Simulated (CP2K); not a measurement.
# revPBE-D3(BJ)/TZV2P-MOLOPT-PBE-GTH (core potential) run of C4H6 (1-butyne)

What is the energy change on altering one bond length of C4H6 (1-butyne) at revPBE-D3(BJ)/TZV2P-MOLOPT-PBE-GTH (core potential)? 

The calculation is run with CP2K 2026.2.

**Measured values to compare with.**

From NIST CCCBDB, for the gas: dipole moment 0.78 D.

How close the calculation comes is told below.

### 1 The molecule

C4H6 has 10 atoms, charge 0, and is taken as a singlet. As SMILES, `C#CCC`. Geometry: relaxed at PBE0-D4/def2-TZVP.

Bond lengths: C1–C2 1.201 Å, C2–C3 1.453 Å, C3–C4 1.526 Å, C1–H5 1.064 Å, C3–H6 1.095 Å, C3–H7 1.095 Å, C4–H8 1.092 Å, C4–H9 1.091 Å, C4–H10 1.091 Å. Some angles: C1–C2–C3 178.8°, C2–C3–C4 112.8°, C2–C1–H5 179.7°, C2–C3–H6 108.8°, C2–C3–H7 108.8°, C4–C3–H6 110.0°, C4–C3–H7 110.0°, C3–C4–H8 110.4°, C3–C4–H9 110.8°, C3–C4–H10 110.8°.

### 2 A single-point energy at revPBE-D3(BJ)/TZV2P-MOLOPT-PBE-GTH (core potential)

Contents of run.inp:

```
&FORCE_EVAL
    METHOD QS
    &DFT
        BASIS_SET_FILE_NAME BASIS_MOLOPT_UZH
        POTENTIAL_FILE_NAME POTENTIAL_UZH
        # Quickstep
        &QS
            METHOD GPW
            EPS_DEFAULT 1.0E-10
        &END QS
        &MGRID
            CUTOFF 400
            REL_CUTOFF 50
            NGRIDS 4
        &END MGRID
        # cluster boundary conditions
        &POISSON
            PERIODIC NONE
            POISSON_SOLVER MULTIPOLE
        &END POISSON
        # SCF settings
        &SCF
            SCF_GUESS ATOMIC
            EPS_SCF 1.0E-06
            MAX_SCF 30
            &OT
                MINIMIZER DIIS
                PRECONDITIONER FULL_ALL
            &END OT
            &OUTER_SCF
                EPS_SCF 1.0E-06
                MAX_SCF 8
            &END OUTER_SCF
        &END SCF
        # functional
        &XC
            &XC_FUNCTIONAL
                &PBE
                    PARAMETRIZATION REVPBE
                &END PBE
            &END XC_FUNCTIONAL
            &VDW_POTENTIAL
                POTENTIAL_TYPE PAIR_POTENTIAL
                &PAIR_POTENTIAL
                    TYPE DFTD3(BJ)
                    PARAMETER_FILE_NAME dftd3.dat
                    REFERENCE_FUNCTIONAL revPBE
                    R_CUTOFF 15
                &END PAIR_POTENTIAL
            &END VDW_POTENTIAL
        &END XC
        &PRINT
            &MOMENTS
                PERIODIC F
                REFERENCE COM
                MAX_MOMENT 1
            &END MOMENTS
            &MO_CUBES
                NLUMO 1
                NHOMO -1
                WRITE_CUBE F
            &END MO_CUBES
            &HIRSHFELD OFF
            &END HIRSHFELD
        &END PRINT
    &END DFT
    # atoms, cell and kinds
    &SUBSYS
        # vacuum box
        &CELL
            ABC 9.7 11.1 10.5
            PERIODIC NONE
        &END CELL
        &COORD
            C      4.073545     6.888665     4.050675
            C      4.725895     6.097825     4.675535
            C      5.489705     5.128775     5.443625
            C      4.607315     4.218595     6.293705
            H      3.500535     7.591865     3.494525
            H      6.092405     4.527745     4.754695
            H      6.199465     5.664415     6.082715
            H      5.220125     3.508135     6.852055
            H      4.020995     4.801865     7.005475
            H      3.912965     3.656665     5.667045
        &END COORD
        &KIND C
            BASIS_SET TZV2P-MOLOPT-PBE-GTH-q4
            POTENTIAL GTH-PBE-q4
        &END KIND
        &KIND H
            BASIS_SET TZV2P-MOLOPT-PBE-GTH-q1
            POTENTIAL GTH-PBE-q1
        &END KIND
    &END SUBSYS
&END FORCE_EVAL

&GLOBAL
    PROJECT run
    RUN_TYPE ENERGY
    PRINT_LEVEL MEDIUM
&END GLOBAL
```

The run is started by

```bash
$ OMP_NUM_THREADS=1 cp2k.psmp -i run.inp -o run.out
```

Output:

```text
CP2K| version string:                                       CP2K version 2026.2
 CP2K| Input file name                                                   run.inp

 GLOBAL| Basis set file name                                    BASIS_MOLOPT_UZH
 GLOBAL| Potential file name                                       POTENTIAL_UZH
 GLOBAL| Coordinate file name                                      __STD_INPUT__
 GLOBAL| Method name                                                        CP2K
 GLOBAL| Project name                                                        run
 GLOBAL| Run type                                                         ENERGY
 GLOBAL| FFT library                                                       FFTW3
 GLOBAL| Diagonalization library                                       ScaLAPACK
 GLOBAL| Global print level                                               MEDIUM
 GLOBAL| Total number of message passing processes                             1
 GLOBAL| Number of threads for this process                                    1
 GLOBAL| CPU model name                                                  UNKNOWN

 CELL| Volume [angstrom^3]:                                          1130.535000
 CELL| Vector a [angstrom]:       9.700     0.000     0.000   |a| =     9.700000
 CELL| Vector b [angstrom]:       0.000    11.100     0.000   |b| =    11.100000
 CELL| Vector c [angstrom]:       0.000     0.000    10.500   |c| =    10.500000
 CELL| Angle (b,c), alpha [degree]:                                    90.000000
 CELL| Angle (a,c), beta  [degree]:                                    90.000000
 CELL| Angle (a,b), gamma [degree]:                                    90.000000
 CELL| Numerically orthorhombic:                                             YES
 CELL| Periodicity                                                          NONE

 GENERATE|  Preliminary Number of Bonds generated:                             0
 GENERATE|  Achieved consistency in connectivity generation.

 PW_GRID| Information for grid number                                          1
 PW_GRID| Cutoff [a.u.]                                                     25.8
 PW_GRID| spherical cutoff:                                                   NO
 PW_GRID|   Bounds   1              0      49                Points:          50
 PW_GRID|   Bounds   2              0      49                Points:          50
 PW_GRID|   Bounds   3              0      49                Points:          50
 PW_GRID| Volume element (a.u.^3)  0.6103E-01     Volume (a.u.^3)      7629.2284
 PW_GRID| Grid span                                                    HALFSPACE

 DFT| Spin restricted Kohn-Sham (RKS) calculation                            RKS
 DFT| Multiplicity                                                             1
 DFT| Number of spin states                                                    1
 DFT| Charge                                                                   0
 DFT| Self-interaction correction (SIC)                                       NO
 DFT| Cutoffs: density                                              1.000000E-10
 DFT|          gradient                                             1.000000E-10
 DFT|          tau                                                  1.000000E-10
 DFT|          cutoff_smoothing_range                               0.000000E+00
 DFT| XC density smoothing                                                  NONE
 DFT| XC derivatives                                                          PW

 FUNCTIONAL| PBE:

 vdW POTENTIAL|                                                   Pair Potential
 vdW POTENTIAL|          DFT-D3 (Version 3.1)
 vdW POTENTIAL|          Potential Form: S. Grimme et al, JCP 132: 154104 (2010)
 vdW POTENTIAL|          BJ Damping: S. Grimme et al, JCC 32: 1456 (2011)
 vdW POTENTIAL|          Cutoff Radius [Bohr]:                             28.35
 vdW POTENTIAL|          s6 Scaling Factor:                               1.0000
 vdW POTENTIAL|          a1 Damping Factor:                               0.5238
 vdW POTENTIAL|          s8 Scaling Factor:                               2.3550
 vdW POTENTIAL|          a2 Damping Factor:                               3.5016
 vdW POTENTIAL|          Cutoff for CN calculation:                   0.1000E-05

 QS| Method:                                                                 GPW
 QS| Density plane wave grid type                        NON-SPHERICAL FULLSPACE
 QS| Number of grid levels:                                                    4
 QS| Density cutoff [a.u.]:                                                200.0
 QS| Multi grid cutoff [a.u.]: 1) grid level                               200.0
 QS|                           2) grid level                                66.7
 QS|                           3) grid level                                22.2
 QS|                           4) grid level                                 7.4
 QS| Grid level progression factor:                                          3.0
 QS| Relative density cutoff [a.u.]:                                        25.0
 QS| Interaction thresholds: eps_pgf_orb:                                1.0E-05
 QS|                         eps_filter_matrix:                          0.0E+00
 QS|                         eps_core_charge:                            1.0E-12
 QS|                         eps_rho_gspace:                             1.0E-10
 QS|                         eps_rho_rspace:                             1.0E-10
 QS|                         eps_gvg_rspace:                             1.0E-05
 QS|                         eps_ppl:                                    1.0E-02
[... 133 lines left out ...]
  Step     Update method      Time    Convergence         Total energy    Change
[... 1 line left out ...]
  Decoupling Energy:                                               0.0006626928
[... 1 line left out ...]
  Decoupling Energy:                                               0.0037048813
[... 1 line left out ...]
  Decoupling Energy:                                               0.0013664883
[... 1 line left out ...]
  Decoupling Energy:                                               0.0003045735
[... 1 line left out ...]
  Decoupling Energy:                                               0.0001887896
[... 1 line left out ...]
  Decoupling Energy:                                               0.0000230465
[... 1 line left out ...]
  Decoupling Energy:                                               0.0000944817
[... 1 line left out ...]
  Decoupling Energy:                                               0.0000239702
[... 1 line left out ...]
  Decoupling Energy:                                               0.0000288626
[... 1 line left out ...]
  Decoupling Energy:                                               0.0000409003
[... 1 line left out ...]
  Decoupling Energy:                                               0.0000303845
[... 1 line left out ...]
  Decoupling Energy:                                               0.0000275088
[... 1 line left out ...]
  Decoupling Energy:                                               0.0000301852
[... 1 line left out ...]
  Decoupling Energy:                                               0.0000282482
[... 1 line left out ...]
  Decoupling Energy:                                               0.0000298226
[... 1 line left out ...]
  Decoupling Energy:                                               0.0000283324
[... 1 line left out ...]
  Decoupling Energy:                                               0.0000288386
[... 1 line left out ...]
  Decoupling Energy:                                               0.0000290350
    18 OT DIIS     0.15E+00    1.3     0.00009351       -26.3155608304 -1.22E-06
  Decoupling Energy:                                               0.0000288197
    19 OT DIIS     0.15E+00    1.3     0.00004029       -26.3155613469 -5.17E-07
  Decoupling Energy:                                               0.0000288563
    20 OT DIIS     0.15E+00    1.3     0.00002609       -26.3155614893 -1.42E-07
  Decoupling Energy:                                               0.0000289132
    21 OT DIIS     0.15E+00    1.3     0.00001365       -26.3155615647 -7.55E-08
  Decoupling Energy:                                               0.0000288726
    22 OT DIIS     0.15E+00    1.3     0.00000744       -26.3155615893 -2.46E-08
  Decoupling Energy:                                               0.0000289052
    23 OT DIIS     0.15E+00    1.3     0.00000570       -26.3155615989 -9.60E-09
  Decoupling Energy:                                               0.0000288750
    24 OT DIIS     0.15E+00    1.3     0.00000559       -26.3155616011 -2.15E-09
  Decoupling Energy:                                               0.0000288932
    25 OT DIIS     0.15E+00    1.3     0.00000280       -26.3155616036 -2.53E-09
  Decoupling Energy:                                               0.0000288940
    26 OT DIIS     0.15E+00    1.3     0.00000260       -26.3155616049 -1.24E-09
  Decoupling Energy:                                               0.0000288892
    27 OT DIIS     0.15E+00    1.3     0.00000157       -26.3155616054 -5.58E-10
  Decoupling Energy:                                               0.0000288913
    28 OT DIIS     0.15E+00    1.3     0.00000124       -26.3155616058 -3.72E-10
  Decoupling Energy:                                               0.0000288933
    29 OT DIIS     0.15E+00    1.3     0.00000075       -26.3155616060 -1.65E-10

  *** SCF run converged in    29 steps ***

  Electronic density on regular grids:        -22.0000000000        0.0000000000
  Core density on regular grids:               21.9999999983       -0.0000000017
  Total charge density on r-space grids:       -0.0000000017
  Total charge density g-space grids:          -0.0000000017

  Overlap energy of the core charge distribution:               0.00001737349506
  Self energy of the core charge distribution:                -61.76468555576952
  Core Hamiltonian energy:                                     19.69794464488253
  Hartree energy:                                              24.89653084447647
  Exchange-correlation energy:                                 -9.12949215429834
  Dispersion energy:                                           -0.01587675874597

  Total energy:                                               -26.31556160595976

  outer SCF iter =    1 RMS gradient =   0.75E-06 energy =        -26.3155616060
  outer SCF loop converged in   1 iterations or   29 steps

 !-----------------------------------------------------------------------------!
                     Mulliken Population Analysis

 #  Atom  Element  Kind  Atomic population                           Net charge
       1     C        1          4.211065                             -0.211065
       2     C        1          3.962940                              0.037060
       3     C        1          3.701278                              0.298722
[... 6 lines of this table left out ...]
      10     H        2          1.049845                             -0.049845
 # Total charge                             22.000000                 -0.000000

 !-----------------------------------------------------------------------------!

 ELECTRIC/MAGNETIC MOMENTS
  Reference Point [Bohr]              8.94847524     10.41916441      9.77893948
  Charges
    Electronic=    -22.00000000    Core=    22.00000000    Total=    -0.00000000
  Dipoles are based on the traditional operator.
  Dipole moment [Debye]
    X=  0.3877692E+00 Y= -0.6336341E+00 Z=  0.5129032E+00  Total=      0.9027330

  Eigenvalues of the occupied subspace spin            1
 ---------------------------------------------
      -0.72962856     -0.65541763     -0.57992626     -0.47217591
      -0.42159182     -0.41376326     -0.36053998     -0.32971181
      -0.32221013     -0.23536407     -0.23382558
 Fermi Energy [eV] :   -6.362718

  Using OT eigensolver for additional unoccupied orbitals spin            1
  Lowest Eigenvalues of the unoccupied subspace spin            1
 -----------------------------------------------------
 WARNING : did not converge in ot_eigensolver
 number of iterations          299  exceeded maximum
 current gradient / target gradient   9.2480814035557195E-004  /    1.0000000000000001E-005
       0.01259528

 HOMO - LUMO gap [eV] :    6.705453

 ENERGY| Total FORCE_EVAL ( QS ) energy [hartree]            -26.315561605959765

 MEMORY| Estimated peak process memory [MiB]                                 879

 -------------------------------------------------------------------------------
 ----                             MULTIGRID INFO                            ----
 -------------------------------------------------------------------------------
 count for grid        1:          10901          cutoff [a.u.]          200.00
 count for grid        2:           7324          cutoff [a.u.]           66.67
 count for grid        3:           3758          cutoff [a.u.]           22.22
 count for grid        4:           2026          cutoff [a.u.]            7.41
 total gridlevel count  :          24009

 -------------------------------------------------------------------------------
 -                                                                             -
 -                                T I M I N G                                  -
 -                                                                             -
 -------------------------------------------------------------------------------
 SUBROUTINE                       CALLS  ASD         SELF TIME        TOTAL TIME
                                MAXIMUM       AVERAGE  MAXIMUM  AVERAGE  MAXIMUM
 CP2K                                 1  1.0    0.104    0.104   40.538   40.538
 qs_energies                          1  2.0    0.000    0.000   39.935   39.935
 scf_env_do_scf                       1  3.0    0.000    0.000   38.117   38.117
 scf_env_do_scf_inner_loop           29  4.0    0.002    0.002   36.862   36.862
 qs_ks_update_qs_env                 30  5.0    0.000    0.000   31.999   31.999
 rebuild_ks_matrix                   29  6.0    0.000    0.000   31.996   31.996
 qs_ks_build_kohn_sham_matrix        29  7.0    0.003    0.003   31.996   31.996
 qs_vxc_create                       29  8.0    0.001    0.001   23.938   23.938
 xc_vxc_pw_create                    29  9.0    0.283    0.283   23.938   23.938
 fft_wrap_pw1pw2                    499 10.3    0.008    0.008   18.475   18.475
 fft_wrap_pw1pw2_200                322 11.8    0.121    0.121   17.665   17.665
 xc_rho_set_and_dset_create          29 10.0    0.187    0.187   15.421   15.421
 xc_functional_eval                  29 11.0    0.000    0.000   11.199   11.199
 pbe_lda_eval                        29 12.0   11.198   11.198   11.198   11.198
 xc_pw_derive                       174 11.0    0.001    0.001   10.730   10.730
 -------------------------------------------------------------------------------

 -------------------------------------------------------------------------------
```

It took 41 s on 1 thread of Arm Neoverse V1, shared host; peak memory 0.86 GiB.

(Continued in part 2 of 2.)
